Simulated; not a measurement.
# The cluster Ag2Br+: one molecule under many settings

Aim: run the cluster Ag2Br+ under a spread of inputs, and see what each costs and gives.

Method: the settings change from run to run; program: unnamed code, Gaussian basis.

3 further runs of the same task are left out: 3 set aside as unsound or not needed. Runs told in other sessions of the task aren't counted.

## (1) The relaxed structure

An earlier PBE0-D4 in a triple-zeta def2 set relaxation fixed the geometry. Ag takes a core potential in def2 sets; no spin-orbit term is included.

3 atoms, charge 1, spin multiplicity 1.

Atoms are counted from 1 here; the program's logs count them from 0.

Bond lengths: Ag1–Br3 2.500 Å, Ag2–Br3 2.500 Å. Angles: Ag1–Br3–Ag2 110.7°.

Coordinates:

```
Ag    0.5781    1.4086   -1.4601
Ag   -1.4080   -1.0796    1.1412
Br    0.8299   -0.3290    0.3189
```

## (2) r2SCANh/def2-mTZVP

Options: charge +2, multiplicity 2, atoms shaken by 0.15 Å, density fitting with def2-universal-jkfit, D3(BJ) dispersion.

File in.yaml:

```yaml
crystal:
  periodic: [false, false, false]
  atoms:
    - {symbol: Ag, position_ang: [0.523579, 1.433901, -1.325274]}
    - {symbol: Ag, position_ang: [-1.343382, -1.133143, 1.353505]}
    - {symbol: Br, position_ang: [0.933039, -0.435281, 0.205349]}
basis:
  gaussian: {orbitals: def2-mTZVP, fitting: {mean_field: def2-universal-jkfit}}
total_charge: 2
magnetization: {spin_polarized: true, initial_magnetization: 1}
hamiltonian: {xc: {name: r2SCANh}, dispersion: d3bj}
scf: {omitted_lower_state_checks: [starts]}
output: {forces: true}
```

Started as:

```sh
dft run in.yaml --threads 4 --pin off --events-out ev --progress --plain --max-ram 3916MiB
```

What it wrote (excerpt; [...] marks lines left out):

```text
Warning: the engine holds no damping parameters fitted to this dispersion correction and functional, so the run takes those fitted to r2scanh beside the three-body term, which d3bj leaves out (hamiltonian.dispersion, under Limitations)
Functional definition: r2SCANh
  name "r2SCANh"
  cite "Bursch, Neugebauer, Ehlert & Grimme, J. Chem. Phys. 156, 134105 (2022) doi:10.1063/5.0086040"
  cite "Furness, Kaplan, Ning, Perdew & Sun, J. Phys. Chem. Lett. 11, 8208 (2020) doi:10.1021/acs.jpclett.0c02405"
  cite "Furness, Kaplan, Ning, Perdew & Sun, J. Phys. Chem. Lett. 11, 9248 (2020) doi:10.1021/acs.jpclett.0c03077"
  parent r2scan
[...]
776 factors; integrals over basis functions are off by at most 1.4e0 eV
[...]
mean field -78027.49990256 eV, -2867.4577324800 hartree, gradient 3.3e-6 eV, S^2 0.754343; 0 other end points of the search recorded, 0 dependent functions left out
[...]
reference -78027.49991214 eV, -2867.4577328320 hartree; 36, 35 occupied and 66, 67 virtual orbitals, 776 factors
Total energy: -78027.53108357 eV, -2867.4588783611 hartree
Atom 0 at     0.523579     1.433901    -1.325274 Å, force    -0.003998     0.716801    -0.623295 eV/Å
Atom 1 at    -1.343382    -1.133143     1.353505 Å, force    -0.129553    -0.165364     0.174766 eV/Å
Atom 2 at     0.933039    -0.435281     0.205349 Å, force     0.133551    -0.551437     0.448529 eV/Å
Dipole moment:    -0.359028     0.166359    -0.059648 e Å
Checks for a lower state left out: starts
```

Wall time 7 s (4 threads of Arm Neoverse V1, shared host).

Largest force 0.950 eV/Å, ⟨S²⟩ 0.754.

## (3) HSE06/def2-TZVPD

Options: D4 dispersion.

File in.yaml:

```yaml
crystal:
  periodic: [false, false, false]
  atoms:
    - {symbol: Ag, position_ang: [0.578064, 1.408646, -1.460096]}
    - {symbol: Ag, position_ang: [-1.407957, -1.079642, 1.141208]}
    - {symbol: Br, position_ang: [0.829893, -0.329014, 0.318887]}
basis:
  gaussian: {orbitals: def2-TZVPD}
total_charge: 1
hamiltonian: {xc: {name: HSE06}, dispersion: d4}
scf: {omitted_lower_state_checks: [starts]}
```

The command is unchanged.

What it wrote (excerpt; [...] marks lines left out):

```text
Functional definition: HSE06
  name "HSE06"
  cite "Heyd, Scuseria & Ernzerhof, J. Chem. Phys. 118, 8207 (2003) doi:10.1063/1.1564060"
  cite "Krukau, Vydrov, Izmaylov & Scuseria, J. Chem. Phys. 125, 224106 (2006) doi:10.1063/1.2404663"
  cite "Heyd & Scuseria, J. Chem. Phys. 120, 7274 (2004) doi:10.1063/1.1668634"
  cite "Ernzerhof & Perdew, J. Chem. Phys. 109, 3313 (1998) doi:10.1063/1.476928"
  cite "Perdew, Burke & Ernzerhof, Phys. Rev. Lett. 77, 3865 (1996) doi:10.1103/PhysRevLett.77.3865"
  parent pbe
[...]
  # The whole range is PBE's own exchange, as in plane waves. The composition of these papers is wPBEh.
[...]
1244 factors; their error is unknown
72 factors; integrals over basis functions are off by at most 8.3e-5 eV
[...]
mean field -78032.74357241 eV, -2867.6504337929 hartree, gradient 5.2e-5 eV, S^2 0.000000; 0 other end points of the search recorded, 0 dependent functions left out
reference -78032.74362035 eV, -2867.6504355545 hartree; 36, 36 occupied and 101, 101 virtual orbitals, 1244 factors
Total energy: -78032.82942656 eV, -2867.6535888748 hartree
Checks for a lower state left out: starts
```

It took 2.1 s on 4 threads of Arm Neoverse V1, shared host.

## (4) PBE/def2-mTZVPP

Edit in.yaml of step 3 so:

```diff
@@ -7,5 +7,5 @@
 basis:
-  gaussian: {orbitals: def2-TZVPD}
+  gaussian: {orbitals: def2-mTZVPP}
 total_charge: 1
-hamiltonian: {xc: {name: HSE06}, dispersion: d4}
+hamiltonian: {xc: {name: PBE}}
 scf: {omitted_lower_state_checks: [starts]}
```

Launched as before.

What it wrote:

```text
Functional definition: PBE
  name "PBE"
  cite "Perdew, Burke & Ernzerhof, Phys. Rev. Lett. 77, 3865 (1996) doi:10.1103/PhysRevLett.77.3865"
  parent pbe
  parameter kappa = 0.804
  parameter beta = 0.06672455060314922
  exchange = pbe_x(kappa = kappa, mu = beta*pi^2/3)
  correlation = pbe_c(beta = beta)
these checks for a lower state are left out or cut short: starts
1072 factors; their error is unknown
mean field evaluation 1: about -78021.6583 eV, gradient 8.0e1 eV
mean field evaluation 2: about -77964.8481 eV, gradient 2.1e2 eV
mean field evaluation 4: about -78029.9725 eV, gradient 1.8e1 eV
mean field evaluation 8: about -78030.8292 eV, gradient 1.2e-1 eV
mean field evaluation 16: about -78030.8292 eV, gradient 2.1e-5 eV
mean field -78030.82922899 eV, -2867.5800829697 hartree, gradient 2.1e-5 eV, S^2 0.000000; 0 other end points of the search recorded, 0 dependent functions left out
reference -78030.82927837 eV, -2867.5800847844 hartree; 36, 36 occupied and 66, 66 virtual orbitals, 1072 factors
Total energy: -78030.82927837 eV, -2867.5800847844 hartree
Checks for a lower state left out: starts
```

Run time: 1.1 s. Hardware: 4 threads of Arm Neoverse V1, shared host.

## (5) B3LYP5/def2-TZVPD

This run has the search for lower states set to off.

Edit in.yaml of step 4 so:

```diff
@@ -7,5 +7,6 @@
 basis:
-  gaussian: {orbitals: def2-mTZVPP}
+  gaussian: {orbitals: def2-TZVPD}
 total_charge: 1
-hamiltonian: {xc: {name: PBE}}
-scf: {omitted_lower_state_checks: [starts]}
+hamiltonian: {xc: {name: B3LYP5}}
+scf: {lower_state_search: off}
+output: {forces: true}
```

Launched as before.

What it wrote (excerpt; [...] marks lines left out):

```text
Functional definition: B3LYP5
  name "B3LYP5"
  cite "Stephens, Devlin, Chabalowski & Frisch, J. Phys. Chem. 98, 11623 (1994) doi:10.1021/j100096a001"
  cite "Becke, Phys. Rev. A 38, 3098 (1988) doi:10.1103/PhysRevA.38.3098"
  cite "Lee, Yang & Parr, Phys. Rev. B 37, 785 (1988) doi:10.1103/PhysRevB.37.785"
  cite "Vosko, Wilk & Nusair, Can. J. Phys. 58, 1200 (1980) doi:10.1139/p80-159"
[...]
1172 factors; their error is unknown
[...]
mean field -78036.94836828 eV, -2867.8049571910 hartree, gradient 1.5e-6 eV, S^2 0.000000; 0 other end points of the search recorded, 0 dependent functions left out
[...]
reference -78036.94861471 eV, -2867.8049662470 hartree; 36, 36 occupied and 101, 101 virtual orbitals, 1172 factors
Total energy: -78036.94861471 eV, -2867.8049662470 hartree
Atom 0 at     0.578064     1.408646    -1.460096 Å, force    -0.008815     0.139762    -0.143348 eV/Å
Atom 1 at    -1.407957    -1.079642     1.141208 Å, force    -0.174053    -0.067265     0.073082 eV/Å
Atom 2 at     0.829893    -0.329014     0.318887 Å, force     0.182868    -0.072497     0.070267 eV/Å
Dipole moment:    -0.638299     0.253052    -0.245266 e Å
Checks for a lower state left out: stability, starts, cluster_reference, orbital_swaps, neighbouring_geometries, increment
```

Wall time 1.9 s (4 threads of Arm Neoverse V1, shared host).

Largest force 0.209 eV/Å.

## (6) All runs side by side

```
             level  charge  multiplicity  geometry  functions  energy (eV)   time
r2SCANh/def2-mTZVP       2             2    shaken        102   -78027.531    7 s
  HSE06/def2-TZVPD       1             1   relaxed        137   -78032.829  2.1 s
   PBE/def2-mTZVPP       1             1   relaxed        102   -78030.829  1.1 s
 B3LYP5/def2-TZVPD       1             1   relaxed        137   -78036.949  1.9 s
```

## (7) Outcome

| quantity | value |
| --- | --- |
| runs | 4 |
| quickest | PBE/def2-mTZVPP, 1.1 s |
| slowest | r2SCANh/def2-mTZVP, 7 s |
| spread of total energies, same state and geometry | 6.1 eV |

Run time spans a factor of 7, from PBE/def2-mTZVPP to r2SCANh/def2-mTZVP. The jobs differ in tasks and options as well as level. Total energies at one charge and spin differ by 6 eV between levels, so only differences within one level mean anything. At the PBE0-D4/def2-TZVP geometry and in the same state, the sound runs without point charges leave forces up to 0.21 eV/Å (B3LYP5/def2-TZVPD).
